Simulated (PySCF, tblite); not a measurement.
# CH2O: changes of charge

Wanted: changes of charge for CH2O (`C=O`).

Computed with tblite 0.8.0 and PySCF 2.14.0 and routines of our own; the level stands in each step. Atoms count from 0.

**The experiment to reproduce.**

Formaldehyde is a planar molecule in its electronic ground state, X̃ ¹A₁. The ground-state rotational constants from earlier work, based on microwave frequencies and combination differences, are A″ = 281970.572 ± 0.024 MHz, B″ = 38836.0455 ± 0.0013 MHz and C″ = 34002.2034 ± 0.0012 MHz, as quoted in [1]. A fit to the Doppler-limited ultraviolet 2₀¹4₀³ band of the vapour at 293 K and 50 Pa gives 281970.85 ± 0.27, 38836.53 ± 0.27 and 34002.67 ± 0.16 MHz [1]. The two sets differ by less than 0.5 MHz, though for C″ this is about three times the fit uncertainty; the earlier set is the more precise. All these constants include zero-point motion. Those of the equilibrium structure are higher, by roughly 1 % for A and less for B and C.

The near-ultraviolet absorption leads to the Ã ¹A₂ state, which is pyramidal at equilibrium. Laser absorption at 293 K places the origin of the 2₀¹4₀³ band at 30340.08 cm⁻¹ and that of the 2₀²4₀¹ band at 919120592 ± 48 MHz, where the uncertainty is that of the fit only and the absolute accuracy is about 600 MHz [1]. Both upper levels carry quanta of C=O stretching and out-of-plane bending, so neither origin is a vertical or a 0–0 excitation energy. The upper-state constants A′, B′ and C′ are 246402.8 ± 4.0, 33158.0 ± 1.9 and 30268.8 ± 2.3 MHz for the level 2¹4³, and 259111.6 ± 4.3, 32952.3 ± 3.3 and 29764.4 ± 3.9 MHz for 2²4¹ [1]. Data at the high-wavenumber end were excluded from the 2₀¹4₀³ fit because line positions there were strongly perturbed [1].

Dual-comb spectroscopy of the vapour, at a resolution of 50 GHz, identified individual rovibronic transitions at 873.8, 874.6 and 875.4 THz (each ± 0.1 THz) in the 4₀³ band, and at 884.5 ± 0.2, 885.3 ± 0.2 and 886.2 ± 0.1 THz in the 2₀¹4₀¹ band [2]. These are not band maxima.

Photoionization of the gas, made by pyrolysis of paraformaldehyde, gives an appearance energy of 10.88 ± 0.04 eV for H₂CO⁺, from a linear extrapolation at threshold [3]. The source finds it in excellent agreement with the literature ionization energy [3].

The vibrational frequencies come from molecules in cold solids. In an argon matrix at 11 K, formaldehyde from irradiated methanol ice has its C=O stretch at 1742.1 cm⁻¹ and its CH₂ scissoring mode at 1499.1 cm⁻¹ [5]. Formaldehyde ice at 15 K absorbs near 1727 cm⁻¹ and at 1499 and 1253 cm⁻¹ [4]; the last band is probably the CH₂ rock. Formaldehyde formed from OCS and hydrogen atoms on amorphous water ice at 10 K has bands at 1720 and 1500 cm⁻¹ [6]. The C=O stretch is thus 15 to 22 cm⁻¹ lower in the ices than in argon, presumably through stronger intermolecular interactions, while the scissoring mode hardly moves. For the C=O stretch, the argon value is the closest of these to the free molecule. Harmonic frequencies for both modes lie higher than the observed fundamentals, by roughly 30 cm⁻¹, because of anharmonicity.

Sources

[1] "Spectroscopy of formaldehyde in the 30140-30790cm^-1 range" (2008, arXiv:0804.0207)
[2] "Broadband near-ultraviolet dual comb spectroscopy" (2023, arXiv:2312.07038)
[3] "Experimental Characterization of the Isomer-Selective Generation of the Astrochemically Relevant Hydroxymethylene Radical Cation (HCOH•+/DCOH•+)" (2024, doi:10.1021/acs.jpclett.4c02374)
[4] "H-atom addition and abstraction reactions in mixed CO, H2CO and CH3OH ices: an extended view on complex organic molecule formation" (2016, arXiv:1606.01049)
[5] "VIZSLA -- Versatile Ice Zigzag Sublimation Setup for Laboratory Astrochemistry" (2021, arXiv:2107.00445)
[6] "Successive H-atom addition to solid OCS on compact amorphous solid water" (2021, arXiv:2109.02296)

Compared below:

NIST CCCBDB values in ase.data.cccbdb_ip reports, for the gas of CH2O: ionisation energy 10.88 eV (vertical); ionisation energy 10.88 eV (adiabatic).

The runs below are set against these values where they give the same quantity.

## Step 1: The starting structure

4 atoms, charge 0, multiplicity 1; geometry from: start built from the parent or by distance geometry.

## Step 2: Relaxing the molecule with GFN2-xTB

What the job is given:

```
{"job": {"kind": "relax", "xc": "GFN2-xTB", "basis": "xTB"}, "charge": 0, "multiplicity": 1}
C     -0.027400    -0.001100    -0.005100
O      1.128500    -0.201000    -0.027100
H     -0.704400    -0.842600     0.004200
H     -0.376200     1.054300    -0.017700
```

On the command line:

```console
> OMP_NUM_THREADS=1 python redox_run.py task.json out
```

This one command runs all jobs of the session in turn.

Standard output:

```text
step      E/eV     max force
  0    -195.17246    2.391
  1    -195.18823    2.661
  2    -195.23138    0.739
  3    -195.24575    0.453
  4    -195.25536    0.379
  5    -195.25864    0.176
  6    -195.25927    0.037
  7    -195.25932    0.016
  8    -195.25933    0.007
```

Along the way:

```tsv
step	energy from step 0 (eV)	largest force (eV/Å)
0	0.0000	2.3911
1	-0.0158	2.6605
2	-0.0589	0.7392
3	-0.0733	0.4528
4	-0.0829	0.3791
5	-0.0862	0.1760
6	-0.0868	0.0367
7	-0.0869	0.0156
8	-0.0869	0.0073
```

Close pairs (by a distance rule), those that changed most:

```tsv
bond	before (Å)	after (Å)	change (Å)
C0–H2	1.080	1.103	+0.023
C0–O1	1.173	1.192	+0.019
C0–H3	1.112	1.103	-0.009
```

The final coordinates are the input of the step that follows.

## Step 3: Harmonic vibrations with GFN2-xTB

What the job is given:

```
{"job": {"kind": "ir", "xc": "GFN2-xTB", "basis": "xTB"}, "charge": 0, "multiplicity": 1}
C      0.005858     0.002145    -0.011787
O      1.179408    -0.206929    -0.025710
H     -0.745346    -0.805486     0.006485
H     -0.419451     1.019816    -0.014696
```

Standard output:

```text
mode    cm-1     km/mol
  1    1085.6      1.34
  2    1203.0     26.15
  3    1489.1      0.04
  4    1806.5    150.88
  5    2793.0    117.81
  6    2839.1     71.27
ZPE 67.088  H(298)-E 77.134  G(298)-E 11.967 kJ/mol  S 218.57 J/(mol K)
```

Which atoms move in the most intense modes:

```tsv
cm⁻¹	km/mol	atoms
1086	1.3	H2 35 %, H3 35 %, C0 27 %
1203	26.1	H2 36 %, H3 35 %, C0 22 %
1806	150.9	C0 56 %, O1 42 %
2793	117.8	H2 47 %, H3 44 %
2839	71.3	H3 50 %, H2 47 %
```

## Step 4: Geometry optimisation at PBE0-D3(BJ)/ma-def2-SVP

What the job is given:

```
{"job": {"xc": "PBE0", "basis": "ma-def2-SVP", "d3": "d3bj", "grid": 1, "kind": "geom"}, "charge": 0, "multiplicity": 1}
C      0.005858     0.002145    -0.011787
O      1.179408    -0.206929    -0.025710
H     -0.745346    -0.805486     0.006485
H     -0.419451     1.019816    -0.014696
```

Standard output:

```text
step   0  E = -114.29141827  max force = 0.011480
step   1  E = -114.29181020  max force = 0.000725
step   2  E = -114.29181213  max force = 0.000049
optimisation converged
```

Wall time 2.8 s (1 thread of Intel Xeon Platinum 8488C, shared host).

Step by step:

```tsv
step	energy from step 0 (eV)	largest force component (eV/Å)
0	0.0000	0.5903
1	-0.0107	0.0373
2	-0.0107	0.0025
```

Distances of close pairs at the start and the end, largest changes first:

```tsv
bond	before (Å)	after (Å)	change (Å)
C0–H3	1.103	1.118	+0.015
C0–H2	1.103	1.118	+0.015
C0–O1	1.192	1.198	+0.006
```

The next job starts from the end point, and lists it.

```tsv
at the end point	value
point group (found at 0.08 Å tolerance)	C2v
rotational constants (GHz, main isotopes)	279.7, 39.125, 34.323
dipole moment (D)	2.47
```

## Step 5: Harmonic vibrations (CH₂O): PBE0-D3(BJ)/ma-def2-SVP

What the job is given:

```
{"job": {"xc": "PBE0", "basis": "ma-def2-SVP", "d3": "d3bj", "grid": 2, "kind": "hessian"}, "charge": 0, "multiplicity": 1}
C      0.002923     0.002988    -0.011354
O      1.182234    -0.208242    -0.026652
H     -0.748535    -0.824320     0.007310
H     -0.415081     1.039691    -0.014819
```

Standard output:

```text
coarse grid: 3416 points
cycle   1  E = -114.1772736570  dE =  1.946e-01  |g| = 6.603e-01  |ddm| = 1.929e+00
cycle   2  E = -113.8158334764  dE =  3.614e-01  |g| = 1.491e+00  |ddm| = 1.826e+00
cycle   3  E = -114.2698923536  dE = -4.541e-01  |g| = 2.478e-02  |ddm| = 1.298e+00
cycle   4  E = -114.2699964443  dE = -1.041e-04  |g| = 1.444e-02  |ddm| = 3.813e-02
cycle   5  E = -114.2700413365  dE = -4.489e-05  |g| = 4.502e-03  |ddm| = 1.300e-02
cycle   6  E = -114.2700455426  dE = -4.206e-06  |g| = 1.123e-03  |ddm| = 4.208e-03
final grid: 33160 points
cycle   7  E = -114.2918030276  dE =  9.215e-06  |g| = 1.029e-02  |ddm| = 1.208e-02
cycle   8  E = -114.2917363306  dE =  6.670e-05  |g| = 2.120e-02  |ddm| = 2.085e-02
cycle   9  E = -114.2918233052  dE = -8.697e-05  |g| = 5.108e-04  |ddm| = 1.481e-02
cycle  10  E = -114.2918233702  dE = -6.503e-08  |g| = 5.549e-05  |ddm| = 5.245e-04
cycle  11  E = -114.2918233710  dE = -7.702e-10  |g| = 7.263e-06  |ddm| = 7.199e-05
cycle  12  E = -114.2918233710  dE = -1.393e-11  |g| = 2.698e-07  |ddm| = 1.172e-05
converged SCF energy = -114.2918233710

mode    cm-1
  1    1196.5
  2    1260.0
  3    1521.5
  4    1878.6
  5    2919.3
  6    2996.6
ZPE 70.415  H(298)-E 80.425  G(298)-E 15.225 kJ/mol  S 218.68 J/(mol K)
```

Run time: 11 s. Hardware: 1 thread of Intel Xeon Platinum 8488C, shared host; peak memory 0.52 GiB.

Zero-point energy 70.42 kJ/mol (xTB gave 67.09).

## Step 6: Single point (CH2O): wB97X-D3(BJ)/ma-def2-TZVP

Geometry: PBE0-D3(BJ)/ma-def2-SVP.

What the job is given:

```
{"job": {"kind": "sp", "xc": "wB97X", "basis": "ma-def2-TZVP", "d3": "d3bj", "grid": 2}, "charge": 0, "multiplicity": 1}
C      0.002923     0.002988    -0.011354
O      1.182234    -0.208242    -0.026652
H     -0.748535    -0.824320     0.007310
H     -0.415081     1.039691    -0.014819
```

Standard output:

```text
coarse grid: 3416 points
cycle   1  E = -114.4597075209  dE =  1.954e-01  |g| = 7.604e-01  |ddm| = 1.340e+00
cycle   2  E = -114.3436559321  dE =  1.161e-01  |g| = 1.164e+00  |ddm| = 1.045e+00
cycle   3  E = -114.5795733611  dE = -2.359e-01  |g| = 3.937e-02  |ddm| = 6.058e-01
cycle   4  E = -114.5799227940  dE = -3.494e-04  |g| = 1.473e-02  |ddm| = 3.302e-02
cycle   5  E = -114.5799794291  dE = -5.664e-05  |g| = 4.702e-03  |ddm| = 1.510e-02
cycle   6  E = -114.5799874599  dE = -8.031e-06  |g| = 1.235e-03  |ddm| = 6.141e-03
final grid: 33160 points
cycle   7  E = -114.5795672650  dE = -1.079e-05  |g| = 4.802e-03  |ddm| = 1.550e-02
cycle   8  E = -114.5795643010  dE =  2.964e-06  |g| = 6.457e-03  |ddm| = 4.261e-03
cycle   9  E = -114.5795710235  dE = -6.723e-06  |g| = 1.314e-04  |ddm| = 2.934e-03
cycle  10  E = -114.5795710342  dE = -1.072e-08  |g| = 6.667e-05  |ddm| = 3.196e-04
cycle  11  E = -114.5795710357  dE = -1.459e-09  |g| = 1.970e-05  |ddm| = 1.079e-04
converged SCF energy = -114.5795710357
```

Wall time 1.5 s (1 thread of Intel Xeon Platinum 8488C, shared host).

## Step 7: Single point (CH2O+ (doublet)): wB97X-D3(BJ)/ma-def2-TZVP

Geometry: PBE0-D3(BJ)/ma-def2-SVP, that of another charge or spin state.

What the job is given:

```
{"job": {"kind": "sp", "xc": "wB97X", "basis": "ma-def2-TZVP", "d3": "d3bj", "grid": 2}, "charge": 1, "multiplicity": 2}
C      0.002923     0.002988    -0.011354
O      1.182234    -0.208242    -0.026652
H     -0.748535    -0.824320     0.007310
H     -0.415081     1.039691    -0.014819
```

Standard output:

```text
final grid: 33160 points
cycle   1  E = -114.1058331663  dE =  2.283e-03  |g| = 4.678e-01  |ddm| = 3.866e-01
cycle   2  E = -114.0374072704  dE =  6.843e-02  |g| = 6.278e-01  |ddm| = 4.249e-01
cycle   3  E = -114.1770459920  dE = -1.396e-01  |g| = 3.677e-02  |ddm| = 2.685e-01
cycle   4  E = -114.1780019886  dE = -9.560e-04  |g| = 1.304e-02  |ddm| = 2.522e-02
cycle   5  E = -114.1783393520  dE = -3.374e-04  |g| = 6.260e-03  |ddm| = 1.599e-02
cycle   6  E = -114.1784568705  dE = -1.175e-04  |g| = 1.588e-03  |ddm| = 1.320e-02
cycle   7  E = -114.1784650161  dE = -8.146e-06  |g| = 6.036e-04  |ddm| = 3.514e-03
cycle   8  E = -114.1784660580  dE = -1.042e-06  |g| = 2.779e-04  |ddm| = 1.133e-03
cycle   9  E = -114.1784663472  dE = -2.892e-07  |g| = 1.096e-04  |ddm| = 7.093e-04
cycle  10  E = -114.1784663845  dE = -3.733e-08  |g| = 2.724e-05  |ddm| = 2.720e-04
cycle  11  E = -114.1784663863  dE = -1.731e-09  |g| = 5.536e-06  |ddm| = 6.132e-05
converged SCF energy = -114.1784663863
```

Run time: 2.8 s. Hardware: 1 thread of Intel Xeon Platinum 8488C, shared host.

## Step 8: Geometry optimisation with GFN2-xTB

This step treats CH2O+ (doublet), labelled `C=[O+]` (the label fixes atoms and charge, not where charge and spin sit).

What the job is given:

```
{"job": {"kind": "relax", "xc": "GFN2-xTB", "basis": "xTB"}, "charge": 1, "multiplicity": 2}
C      0.019200    -0.003100    -0.016600
O      1.171500    -0.199600    -0.049700
H     -0.731100    -0.831900     0.010500
H     -0.417600     1.054300    -0.035400
```

Standard output:

```text
step      E/eV     max force
  0    -179.43029    2.177
  1    -179.39915    3.963
  2    -179.46056    0.369
  3    -179.46671    0.337
  4    -179.48643    0.266
  5    -179.48782    0.170
  6    -179.48869    0.041
  7    -179.48872    0.027
  8    -179.48874    0.008
```

Step by step: (the energy doesn't fall at every step)

```tsv
step	energy from step 0 (eV)	largest force (eV/Å)
0	0.0000	2.1772
1	0.0311	3.9630
2	-0.0303	0.3690
3	-0.0364	0.3366
4	-0.0561	0.2655
5	-0.0575	0.1704
6	-0.0584	0.0406
7	-0.0584	0.0274
8	-0.0584	0.0081
```

Close pairs (by a distance rule), those that changed most:

```tsv
bond	before (Å)	after (Å)	change (Å)
C0–H2	1.118	1.138	+0.020
C0–O1	1.169	1.150	-0.020
C0–H3	1.144	1.138	-0.006
```

The final coordinates are the input of the step that follows.

## Step 9: Infrared spectrum with GFN2-xTB

What the job is given:

```
{"job": {"kind": "ir", "xc": "GFN2-xTB", "basis": "xTB"}, "charge": 1, "multiplicity": 2}
C      0.066951    -0.004924    -0.024385
O      1.199538    -0.200296    -0.047918
H     -0.766176    -0.779543     0.012342
H     -0.458304     1.004425    -0.031262
```

Standard output:

```text
mode    cm-1     km/mol
  1     814.9     42.80
  2     968.9    120.24
  3    1158.3    134.09
  4    1991.0     45.13
  5    2368.6    267.46
  6    2534.1     69.61
ZPE 58.832  H(298)-E 69.106  G(298)-E 2.064 kJ/mol  S 224.86 J/(mol K)
```

Which atoms move in the most intense modes:

```tsv
cm⁻¹	km/mol	atoms
815	42.8	H3 33 %, H2 33 %, C0 25 %
969	120.2	H2 34 %, H3 34 %, C0 29 %
1158	134.1	H2 48 %, H3 48 %
1991	45.1	C0 49 %, O1 44 %
2369	267.5	H2 47 %, H3 46 %
2534	69.6	H3 46 %, H2 45 %
```

## Step 10: Geometry optimisation at PBE0-D3(BJ)/ma-def2-SVP

This step treats CH₂O+ (doublet), labelled `C=[O+]` (the label fixes atoms and charge, not where charge and spin sit).

What the job is given:

```
{"job": {"xc": "PBE0", "basis": "ma-def2-SVP", "d3": "d3bj", "grid": 1, "kind": "geom"}, "charge": 1, "multiplicity": 2}
C      0.066951    -0.004924    -0.024385
O      1.199538    -0.200296    -0.047918
H     -0.766176    -0.779543     0.012342
H     -0.458304     1.004425    -0.031262
```

Standard output:

```text
step   0  E = -113.88886166  max force = 0.063018
step   1  E = -113.89344084  max force = 0.012376
step   2  E = -113.89353216  max force = 0.001166
step   3  E = -113.89353473  max force = 0.000031
optimisation converged
```

Wall time 3.3 s (1 thread of Intel Xeon Platinum 8488C, shared host).

Along the way:

```tsv
step	energy from step 0 (eV)	largest force component (eV/Å)
0	0.0000	3.2405
1	-0.1246	0.6364
2	-0.1271	0.0600
3	-0.1272	0.0016
```

Distances of close pairs at the start and the end, largest changes first:

```tsv
bond	before (Å)	after (Å)	change (Å)
C0–O1	1.150	1.186	+0.036
C0–H2	1.138	1.132	-0.007
C0–H3	1.138	1.131	-0.006
```

The end geometry stands in the next job.

```tsv
at the end point	value
point group (found at 0.08 Å tolerance)	C2v
rotational constants (GHz, main isotopes)	262.2, 40.230, 34.878
⟨S²⟩	0.760
```

## Step 11: Harmonic vibrations (CH2O+ (doublet), C=[O+]): PBE0-D3(BJ)/ma-def2-SVP

What the job is given:

```
{"job": {"xc": "PBE0", "basis": "ma-def2-SVP", "d3": "d3bj", "grid": 2, "kind": "hessian"}, "charge": 1, "multiplicity": 2}
C     -0.000088     0.007762    -0.022346
O      1.168226    -0.193223    -0.047751
H     -0.726158    -0.859333     0.013509
H     -0.395764     1.067740    -0.034236
```

Standard output:

```text
coarse grid: 3416 points
cycle   1  E = -113.7896572438  dE =  5.953e-01  |g| = 3.625e-01  |ddm| = 1.371e+00
cycle   2  E = -113.5897526129  dE =  1.999e-01  |g| = 8.224e-01  |ddm| = 7.985e-01
cycle   3  E = -113.8685749336  dE = -2.788e-01  |g| = 5.754e-02  |ddm| = 5.275e-01
cycle   4  E = -113.8704930618  dE = -1.918e-03  |g| = 3.397e-02  |ddm| = 7.336e-02
cycle   5  E = -113.8711985687  dE = -7.055e-04  |g| = 6.246e-03  |ddm| = 3.648e-02
cycle   6  E = -113.8712941820  dE = -9.561e-05  |g| = 2.488e-03  |ddm| = 1.584e-02
cycle   7  E = -113.8713072994  dE = -1.312e-05  |g| = 7.878e-04  |ddm| = 6.467e-03
cycle   8  E = -113.8713093608  dE = -2.061e-06  |g| = 2.193e-04  |ddm| = 2.719e-03
final grid: 33160 points
cycle   9  E = -113.8935290710  dE =  1.356e-06  |g| = 5.181e-03  |ddm| = 7.640e-03
cycle  10  E = -113.8934941067  dE =  3.496e-05  |g| = 1.069e-02  |ddm| = 9.659e-03
cycle  11  E = -113.8935399857  dE = -4.588e-05  |g| = 2.088e-04  |ddm| = 6.704e-03
cycle  12  E = -113.8935400387  dE = -5.302e-08  |g| = 1.191e-04  |ddm| = 3.057e-04
cycle  13  E = -113.8935400669  dE = -2.820e-08  |g| = 4.720e-05  |ddm| = 2.650e-04
cycle  14  E = -113.8935400725  dE = -5.611e-09  |g| = 1.471e-05  |ddm| = 1.487e-04
cycle  15  E = -113.8935400730  dE = -4.812e-10  |g| = 2.795e-06  |ddm| = 4.507e-05
cycle  16  E = -113.8935400730  dE = -1.972e-11  |g| = 6.098e-07  |ddm| = 9.414e-06
converged SCF energy = -113.8935400730

mode    cm-1
  1     836.6
  2    1058.3
  3    1219.3
  4    1772.7
  5    2788.0
  6    2891.2
ZPE 63.199  H(298)-E 73.417  G(298)-E 6.214 kJ/mol  S 225.40 J/(mol K)
```

Wall time 18 s (1 thread of Intel Xeon Platinum 8488C, shared host); peak memory 0.58 GiB.

Zero-point energy 63.20 kJ/mol (xTB gave 58.83).

## Step 12: Single point (CH₂O): wB97X-D3(BJ)/ma-def2-TZVP

Geometry: PBE0-D3(BJ)/ma-def2-SVP, that of another charge or spin state.

What the job is given:

```
{"job": {"kind": "sp", "xc": "wB97X", "basis": "ma-def2-TZVP", "d3": "d3bj", "grid": 2}, "charge": 0, "multiplicity": 1}
C     -0.000088     0.007762    -0.022346
O      1.168226    -0.193223    -0.047751
H     -0.726158    -0.859333     0.013509
H     -0.395764     1.067740    -0.034236
```

Standard output:

```text
coarse grid: 3416 points
cycle   1  E = -114.4591690343  dE =  2.091e-01  |g| = 7.615e-01  |ddm| = 1.342e+00
cycle   2  E = -114.3505874579  dE =  1.086e-01  |g| = 1.147e+00  |ddm| = 1.041e+00
cycle   3  E = -114.5782753708  dE = -2.277e-01  |g| = 3.818e-02  |ddm| = 6.014e-01
cycle   4  E = -114.5786068862  dE = -3.315e-04  |g| = 1.388e-02  |ddm| = 3.283e-02
cycle   5  E = -114.5786577915  dE = -5.091e-05  |g| = 4.433e-03  |ddm| = 1.475e-02
cycle   6  E = -114.5786649335  dE = -7.142e-06  |g| = 1.162e-03  |ddm| = 5.894e-03
final grid: 33160 points
cycle   7  E = -114.5783630130  dE = -1.059e-05  |g| = 4.714e-03  |ddm| = 1.588e-02
cycle   8  E = -114.5783603654  dE =  2.648e-06  |g| = 6.252e-03  |ddm| = 4.190e-03
cycle   9  E = -114.5783666189  dE = -6.254e-06  |g| = 1.347e-04  |ddm| = 2.858e-03
cycle  10  E = -114.5783666289  dE = -9.996e-09  |g| = 7.691e-05  |ddm| = 3.006e-04
converged SCF energy = -114.5783666289
```

Wall time 0.97 s (1 thread of Intel Xeon Platinum 8488C, shared host).

## Step 13: Single point (CH2O+ (doublet), C=[O+]): wB97X-D3(BJ)/ma-def2-TZVP

Geometry: PBE0-D3(BJ)/ma-def2-SVP.

What the job is given:

```
{"job": {"kind": "sp", "xc": "wB97X", "basis": "ma-def2-TZVP", "d3": "d3bj", "grid": 2}, "charge": 1, "multiplicity": 2}
C     -0.000088     0.007762    -0.022346
O      1.168226    -0.193223    -0.047751
H     -0.726158    -0.859333     0.013509
H     -0.395764     1.067740    -0.034236
```

Standard output:

```text
final grid: 33160 points
cycle   1  E = -114.1105263363  dE = -3.968e-04  |g| = 4.552e-01  |ddm| = 3.826e-01
cycle   2  E = -114.0504072127  dE =  6.012e-02  |g| = 6.020e-01  |ddm| = 4.101e-01
cycle   3  E = -114.1776392737  dE = -1.272e-01  |g| = 3.549e-02  |ddm| = 2.571e-01
cycle   4  E = -114.1785115116  dE = -8.722e-04  |g| = 1.245e-02  |ddm| = 2.418e-02
cycle   5  E = -114.1788156609  dE = -3.041e-04  |g| = 5.885e-03  |ddm| = 1.536e-02
cycle   6  E = -114.1789170124  dE = -1.014e-04  |g| = 1.484e-03  |ddm| = 1.225e-02
cycle   7  E = -114.1789239603  dE = -6.948e-06  |g| = 5.579e-04  |ddm| = 3.228e-03
cycle   8  E = -114.1789248295  dE = -8.691e-07  |g| = 2.482e-04  |ddm| = 1.041e-03
cycle   9  E = -114.1789250522  dE = -2.227e-07  |g| = 9.647e-05  |ddm| = 6.172e-04
cycle  10  E = -114.1789250801  dE = -2.795e-08  |g| = 2.487e-05  |ddm| = 2.293e-04
cycle  11  E = -114.1789250816  dE = -1.454e-09  |g| = 4.993e-06  |ddm| = 5.564e-05
converged SCF energy = -114.1789250816
```

It took 2.4 s on 1 thread of Intel Xeon Platinum 8488C, shared host.

## Step 14: Single point (CH₂O): wB97X-D3(BJ)/ma-def2-TZVP in acetonitrile

Geometry: PBE0-D3(BJ)/ma-def2-SVP.

What the job is given:

```
{"job": {"kind": "sp", "xc": "wB97X", "basis": "ma-def2-TZVP", "d3": "d3bj", "grid": 2, "solvent": "acetonitrile"}, "charge": 0, "multiplicity": 1}
C      0.002923     0.002988    -0.011354
O      1.182234    -0.208242    -0.026652
H     -0.748535    -0.824320     0.007310
H     -0.415081     1.039691    -0.014819
```

Standard output:

```text
final grid: 33160 points
cycle   1  E = -114.5860143418  dE = -9.598e-04  |g| = 3.964e-02  |ddm| = 1.331e-01
cycle   2  E = -114.5859793966  dE =  3.495e-05  |g| = 4.753e-02  |ddm| = 4.630e-02
cycle   3  E = -114.5863543148  dE = -3.749e-04  |g| = 3.834e-03  |ddm| = 2.163e-02
cycle   4  E = -114.5863655211  dE = -1.121e-05  |g| = 5.815e-04  |ddm| = 1.384e-02
cycle   5  E = -114.5863657363  dE = -2.152e-07  |g| = 1.562e-04  |ddm| = 1.131e-03
cycle   6  E = -114.5863657508  dE = -1.450e-08  |g| = 5.202e-05  |ddm| = 3.791e-04
cycle   7  E = -114.5863657521  dE = -1.305e-09  |g| = 6.465e-06  |ddm| = 1.521e-04
converged SCF energy = -114.5863657521
```

It took 1.2 s on 1 thread of Intel Xeon Platinum 8488C, shared host.

[end of part 1 of 4]
